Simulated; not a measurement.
# BSiNH+ (quintet): correlated methods under varied settings

Aim: run BSiNH+ (quintet) at one geometry under a spread of methods and options, and see what each costs and gives.

The runs use an electronic-structure code, Gaussian basis; the settings change from run to run.

20 further runs of the same task are left out: 9 that didn't finish, 11 set aside as unsound or not needed.

## (1) What is computed

The geometry is a PBE0/def2-TZVP stationary point (not a proven minimum) of the parent state, kept for this charge and spin.

4 atoms, charge 1, spin multiplicity 5.

Atoms are counted from 1 here; the program's logs count them from 0.

Bond lengths: N1–B2 1.336 Å, N1–Si3 1.777 Å, B2–Si3 2.063 Å, B2–H4 1.181 Å. Angles: B2–N1–Si3 81.7°, N1–B2–Si3 58.5°, N1–B2–H4 153.5°, Si3–B2–H4 148.1°, N1–Si3–B2 39.9°.

## (2) HF/6-31G

in.yaml

```yaml
crystal:
  periodic: [false, false, false]
  atoms:
    - {symbol: N, position_ang: [0.000000, -0.759800, 0.665432]}
    - {symbol: B, position_ang: [0.000000, 0.473968, 1.177819]}
    - {symbol: Si, position_ang: [0.000000, 0.151704, -0.859531]}
    - {symbol: H, position_ang: [0.000000, 1.247631, 2.069996]}
basis:
  gaussian: {orbitals: 6-31G}
total_charge: 1
magnetization: {spin_polarized: false, initial_magnetization: 4}
hamiltonian: {xc: hf}
output: {forces: true, orbitals: {seedname: orbitals}}
```

Launch:

```console
dft run in.yaml --threads 1 --pin off --events-out ev --progress --plain --max-ram 2393MiB
```

What it wrote:

```text
Functional definition: HF
  name "HF"
  cite "Fock, Z. Phys. 61, 126 (1930) doi:10.1007/BF01340294"
  parent pbe
  exchange = exact_x
  correlation = 0
430 factors; integrals over basis functions are off by at most 2.3e-4 eV
mean field evaluation 1: about -10005.6476 eV, gradient 4.0e1 eV
mean field evaluation 2: about -10005.6561 eV, gradient 4.0e1 eV
mean field evaluation 4: about -10013.1741 eV, gradient 5.3e0 eV
mean field evaluation 8: about -10014.2336 eV, gradient 4.3e-1 eV
mean field evaluation 16: about -10014.3615 eV, gradient 8.7e-1 eV
mean field evaluation 32: about -10015.2868 eV, gradient 1.4e0 eV
mean field evaluation 64: about -10011.9753 eV, gradient 3.7e0 eV
mean field evaluation 96: about -10006.6514 eV, gradient 2.0e1 eV
mean field evaluation 128: about -10008.0508 eV, gradient 6.1e0 eV
mean field evaluation 160: about -10007.3901 eV, gradient 8.5e0 eV
mean field -10015.56927104 eV, -368.0653819142 hartree, gradient 1.3e-5 eV, S^2 6.000000; 3 other end points of the search recorded, 0 dependent functions left out
the calculation of the forces begins
reference -10015.56927104 eV, -368.0653819142 hartree; 15, 11 occupied and 18, 22 virtual orbitals, 430 factors
Total energy: -10015.56927104 eV, -368.0653819142 hartree
Atom 0 at     0.000000    -0.759800     0.665432 Å, force    -0.000000    -7.133772     2.213831 eV/Å
Atom 1 at     0.000000     0.473968     1.177819 Å, force     0.000000     5.394219     3.463044 eV/Å
Atom 2 at     0.000000     0.151704    -0.859531 Å, force     0.000000     2.215462    -5.329120 eV/Å
Atom 3 at     0.000000     1.247631     2.069996 Å, force    -0.000000    -0.475909    -0.347755 eV/Å
Dipole moment:     0.000000     0.460140     0.024323 e Å
```

It took 0.69 s on 1 thread of Arm Neoverse V2, shared host.

## (3) BCCD on UHF/cc-pVDZ

in.yaml

```yaml
crystal:
  periodic: [false, false, false]
  atoms:
    - {symbol: N, position_ang: [0.000000, -0.759800, 0.665432]}
    - {symbol: B, position_ang: [0.000000, 0.473968, 1.177819]}
    - {symbol: Si, position_ang: [0.000000, 0.151704, -0.859531]}
    - {symbol: H, position_ang: [0.000000, 1.247631, 2.069996]}
basis:
  gaussian: {orbitals: cc-pVDZ, fitting: {mean_field: def2-universal-jkfit}}
total_charge: 1
magnetization: {spin_polarized: true, initial_magnetization: 4}
correlation: {method: bccd, electrons: outside_noble_gas, diis_vectors: 2}
scf: {omitted_lower_state_checks: [cluster_reference]}
```

The command is unchanged.

What it wrote (excerpt; [...] marks lines left out):

```text
Functional definition: HF
  name "HF"
  cite "Fock, Z. Phys. 61, 126 (1930) doi:10.1007/BF01340294"
  parent pbe
[...]
298 factors; integrals over basis functions are off by at most 2.3e-1 eV
[...]
mean field -10018.36998964 eV, -368.1683064241 hartree, gradient 1.9e-6 eV, S^2 6.018262; 3 other end points of the search recorded, 0 dependent functions left out
7 core orbitals not correlated: weight in the atoms' cores, before any rotation towards them, 1.000 or more for the frozen orbitals, at most 0.000 for the correlated occupied ones
reference -10018.36998964 eV, -368.1683064241 hartree; 8, 4 occupied and 36, 40 virtual orbitals, 298 factors
second order -5.96669613 eV of doubles, -0.00000000 eV of singles
cycle   1  -6.56313194 eV  change   -6.0e-1 eV  update   7.6e-2
[...]
cycle  16  -6.85822376 eV  change   -1.8e-6 eV  update   1.3e-5
Total energy: -10025.22821340 eV, -368.4203414987 hartree
Checks for a lower state left out: cluster_reference
```

Run time: 1.2 s. Hardware: 1 thread of Arm Neoverse V2, shared host.

From the report: ⟨S²⟩ of the determinant 6.018 (pure quintet: 6.00); correlation -6.8582 eV; largest double amplitude 0.04.

## (4) CCSD(T)/cc-pVDZ

in.yaml

```yaml
crystal:
  periodic: [false, false, false]
  atoms:
    - {symbol: N, position_ang: [0.000000, -0.759800, 0.665432]}
    - {symbol: B, position_ang: [0.000000, 0.473968, 1.177819]}
    - {symbol: Si, position_ang: [0.000000, 0.151704, -0.859531]}
    - {symbol: H, position_ang: [0.000000, 1.247631, 2.069996]}
basis:
  gaussian: {orbitals: cc-pVDZ}
total_charge: 1
magnetization: {spin_polarized: false, initial_magnetization: 4}
hamiltonian: {xc: {name: PBE0}}
correlation: {method: ccsd_t, electrons: outside_noble_gas}
scf: {omitted_lower_state_checks: [cluster_reference]}
```

Same command.

What it wrote (excerpt; [...] marks lines left out):

```text
Functional definition: PBE0
  name "PBE0"
  cite "Adamo & Barone, J. Chem. Phys. 110, 6158 (1999) doi:10.1063/1.478522"
  cite "Perdew, Burke & Ernzerhof, Phys. Rev. Lett. 77, 3865 (1996) doi:10.1103/PhysRevLett.77.3865"
  parent pbe
[...]
496 factors; integrals over basis functions are off by at most 7.4e-4 eV
[...]
mean field -10038.12920375 eV, -368.8944441496 hartree, gradient 2.5e-6 eV, S^2 6.000000; 4 other end points of the search recorded, 0 dependent functions left out
7 core orbitals not correlated: weight in the atoms' cores, before any rotation towards them, 1.000 or more for the frozen orbitals, at most 0.000 for the correlated occupied ones
reference -10017.80739003 eV, -368.1476312698 hartree; 8, 4 occupied and 36, 40 virtual orbitals, 496 factors
second order -6.46429385 eV of doubles, -0.32748784 eV of singles
cycle   1  -7.08535252 eV  change   -2.9e-1 eV  update   7.2e-2
[...]
cycle  11  -7.35422235 eV  change   -9.1e-6 eV  update   1.3e-5
perturbative correction -0.27022434 eV, -0.0099305614 hartree
Total energy: -10025.43183672 eV, -368.4278245178 hartree
Checks for a lower state left out: cluster_reference
```

Wall time 6 s (1 thread of Arm Neoverse V2, shared host).

From the report: correlation -7.6244 eV; T1 0.017; largest double amplitude 0.04. The orbitals are Kohn-Sham ones, so correlation energy and T1 don't compare with those on Hartree-Fock orbitals.

## (5) BCCD on UHF/cc-pVDZ

in.yaml

```yaml
crystal:
  periodic: [false, false, false]
  atoms:
    - {symbol: N, position_ang: [0.000000, -0.759800, 0.665432]}
    - {symbol: B, position_ang: [0.000000, 0.473968, 1.177819]}
    - {symbol: Si, position_ang: [0.000000, 0.151704, -0.859531]}
    - {symbol: H, position_ang: [0.000000, 1.247631, 2.069996]}
basis:
  gaussian: {orbitals: cc-pVDZ, point_charges: [{charge: 0.50, position_ang: [3.707, -0.667, 0.192]}]}
total_charge: 1
magnetization: {spin_polarized: true, initial_magnetization: 4}
correlation: {method: bccd, electrons: outside_noble_gas}
output: {forces: true}
```

Launched as before.

What it wrote (excerpt; [...] marks lines left out):

```text
Functional definition: HF
  name "HF"
  cite "Fock, Z. Phys. 61, 126 (1930) doi:10.1007/BF01340294"
  parent pbe
[...]
496 factors; integrals over basis functions are off by at most 6.5e-4 eV
[...]
mean field -10016.61145983 eV, -368.1036816456 hartree, gradient 2.4e-6 eV, S^2 6.018047; 6 other end points of the search recorded, 0 dependent functions left out
determinant -10016.61145983 eV, -368.1036816456 hartree, with singles and doubles -10023.48572951 eV, -368.3563063967 hartree
determinant -10015.29119499 eV, -368.0551628077 hartree, with singles and doubles -10022.32764621 eV, -368.3137476206 hartree
determinant -10013.47845612 eV, -367.9885458829 hartree, with singles and doubles -10020.32684603 eV, -368.2402195700 hartree
7 core orbitals not correlated: weight in the atoms' cores, before any rotation towards them, 1.000 or more for the frozen orbitals, at most 0.000 for the correlated occupied ones
reference -10016.61145983 eV, -368.1036816456 hartree; 8, 4 occupied and 36, 40 virtual orbitals, 496 factors
second order -5.96734977 eV of doubles, -0.00000000 eV of singles
cycle   1  -6.85557801 eV  change    1.9e-2 eV  update   1.0e-2
[...]
cycle  19  -6.85664311 eV  change   -8.5e-8 eV  update   4.7e-7
[...]
Total energy: -10023.46810294 eV, -368.3556586324 hartree
Atom 0 at     0.000000    -0.759800     0.665432 Å, force     0.002740    -6.647763     1.324398 eV/Å
Atom 1 at     0.000000     0.473968     1.177819 Å, force    -0.311317     4.806335     2.575807 eV/Å
Atom 2 at     0.000000     0.151704    -0.859531 Å, force    -0.135898     1.826352    -4.108496 eV/Å
Atom 3 at     0.000000     1.247631     2.069996 Å, force     0.054536     0.112810     0.224553 eV/Å
Dipole moment:    -0.105695     0.347752     0.074120 e Å
```

It took 8 s on 1 thread of Arm Neoverse V2, shared host.

From the report: ⟨S²⟩ of the determinant 6.018 (pure quintet: 6.00); correlation -6.8566 eV; largest double amplitude 0.03.

## (6) CCSD on ROHF/cc-pVDZ

in.yaml

```yaml
crystal:
  periodic: [false, false, false]
  atoms:
    - {symbol: N, position_ang: [0.000000, -0.759800, 0.665432]}
    - {symbol: B, position_ang: [0.000000, 0.473968, 1.177819]}
    - {symbol: Si, position_ang: [0.000000, 0.151704, -0.859531]}
    - {symbol: H, position_ang: [0.000000, 1.247631, 2.069996]}
basis:
  gaussian: {orbitals: cc-pVDZ}
total_charge: 1
magnetization: {spin_polarized: false, initial_magnetization: 4}
correlation: {method: ccsd, electrons: all}
```

Launched as before.

What it wrote (excerpt; [...] marks lines left out):

```text
Functional definition: HF
  name "HF"
  cite "Fock, Z. Phys. 61, 126 (1930) doi:10.1007/BF01340294"
  parent pbe
[...]
496 factors; integrals over basis functions are off by at most 7.4e-4 eV
[...]
mean field -10018.17312205 eV, -368.1610716738 hartree, gradient 2.3e-6 eV, S^2 6.000000; 10 other end points of the search recorded, 0 dependent functions left out
[...]
determinant -10018.17312205 eV, -368.1610716738 hartree, with singles and doubles -10025.50090143 eV, -368.4303625989 hartree
determinant -10016.71008223 eV, -368.1073059519 hartree, with singles and doubles -10024.27153480 eV, -368.3851842084 hartree
determinant -10015.26289475 eV, -368.0541227931 hartree, with singles and doubles -10022.73054851 eV, -368.3285540068 hartree
determinant -10015.07050306 eV, -368.0470525290 hartree, with singles and doubles -10022.46980974 eV, -368.3189720339 hartree
reference -10018.17312205 eV, -368.1610716738 hartree; 15, 11 occupied and 36, 40 virtual orbitals, 496 factors
second order -6.38319874 eV of doubles, -0.11453531 eV of singles
cycle   1  -7.32857960 eV  change   -8.0e-4 eV  update   1.5e-3
[...]
cycle   8  -7.32945129 eV  change    1.3e-5 eV  update   7.0e-6
Total energy: -10025.50257334 eV, -368.4304240406 hartree
```

Run time: 11 s. Hardware: 1 thread of Arm Neoverse V2, shared host.

From the report: correlation -7.3295 eV; T1 0.018; largest double amplitude 0.04.

## (7) BCCD(T) on UHF/cc-pVDZ

in.yaml, as its differences from that of step 6:

```diff
@@ -10,3 +10,5 @@
 total_charge: 1
-magnetization: {spin_polarized: false, initial_magnetization: 4}
-correlation: {method: ccsd, electrons: all}
+magnetization: {spin_polarized: true, initial_magnetization: 4}
+correlation: {method: bccd_t, electrons: valence}
+accuracy: high
+output: {forces: true}
```

Launched as before.

What it wrote (excerpt; [...] marks lines left out):

```text
Functional definition: HF
  name "HF"
  cite "Fock, Z. Phys. 61, 126 (1930) doi:10.1007/BF01340294"
  parent pbe
[...]
1106 factors; integrals over basis functions are off by at most 3.8e-9 eV
[...]
mean field -10018.37115529 eV, -368.1683492609 hartree, gradient 2.7e-8 eV, S^2 6.018259; 5 other end points of the search recorded, 0 dependent functions left out
determinant -10018.37115529 eV, -368.1683492609 hartree, with singles and doubles -10025.24712228 eV, -368.4210363872 hartree
determinant -10016.98091889 eV, -368.1172590158 hartree, with singles and doubles -10024.02035811 eV, -368.3759536355 hartree
determinant -10015.37496883 eV, -368.0582414395 hartree, with singles and doubles -10022.21468371 eV, -368.3095963254 hartree
7 core orbitals not correlated: weight in the atoms' cores, before any rotation towards them, 1.000 or more for the frozen orbitals, at most 0.000 for the correlated occupied ones
reference -10018.37115529 eV, -368.1683492609 hartree; 8, 4 occupied and 36, 40 virtual orbitals, 1106 factors
second order -5.96790073 eV of doubles, -0.00000000 eV of singles
cycle   1  -6.85711928 eV  change    1.9e-2 eV  update   1.0e-2
[...]
cycle  25  -6.85819058 eV  change  -7.9e-11 eV  update  7.2e-10
perturbative correction -0.26090216 eV, -0.0095879775 hartree
[...]
Total energy: -10025.49024803 eV, -368.4299710937 hartree
Atom 0 at     0.000000    -0.759800     0.665432 Å, force     0.000000    -6.858891     1.322649 eV/Å
Atom 1 at     0.000000     0.473968     1.177819 Å, force    -0.000000     4.926797     2.542236 eV/Å
Atom 2 at     0.000000     0.151704    -0.859531 Å, force    -0.000000     1.830863    -4.102988 eV/Å
Atom 3 at     0.000000     1.247631     2.069996 Å, force     0.000000     0.101231     0.238102 eV/Å
Dipole moment:    -0.000000     0.308623     0.082922 e Å
```

Run time: 23 s. Hardware: 1 thread of Arm Neoverse V2, shared host; peak memory 0.42 GiB.

From the report: ⟨S²⟩ of the determinant 6.018 (pure quintet: 6.00); correlation -7.1191 eV; largest double amplitude 0.04.

## (8) All runs side by side

Where basis and cores are those of an earlier UCCSDT(Q)/cc-pVDZ run (-10025.5486 eV), and the state is the same kind, the miss against it is given.

| level | correlated | functions | energy (eV) | from UCCSDT(Q) (meV) | time |
| --- | --- | --- | --- | --- | --- |
| HF/6-31G |  | 33 | -10015.5693 |  | 0.69 s |
| BCCD on UHF/cc-pVDZ | outside noble gas | 51 | -10025.2282 | 320.4 | 1.2 s |
| CCSD(T)/cc-pVDZ (on PBE0 orbitals) | outside noble gas | 51 | -10025.4318 | 116.7 | 6 s |
| BCCD on UHF/cc-pVDZ (beside a point charge) | outside noble gas | 51 | -10023.4681 |  | 8 s |
| CCSD on ROHF/cc-pVDZ | all | 51 | -10025.5026 |  | 11 s |
| BCCD(T) on UHF/cc-pVDZ | valence | 51 | -10025.4902 | 58.3 | 23 s |

## (9) Results

| quantity | value |
| --- | --- |
| runs | 6 |
| quickest | HF/6-31G, 0.69 s |
| slowest | BCCD(T) on UHF/cc-pVDZ, 23 s |

**Reading.** Total energies in different bases, with other cores or another treatment of relativity can't be set against each other. BCCD(T) on UHF/cc-pVDZ took 33 times as long as HF/6-31G; the jobs differ in more than the method. Among the correlated runs with a miss given, it spans +58 to +320 meV. Cores frozen from Kohn-Sham orbitals shift the total energy.
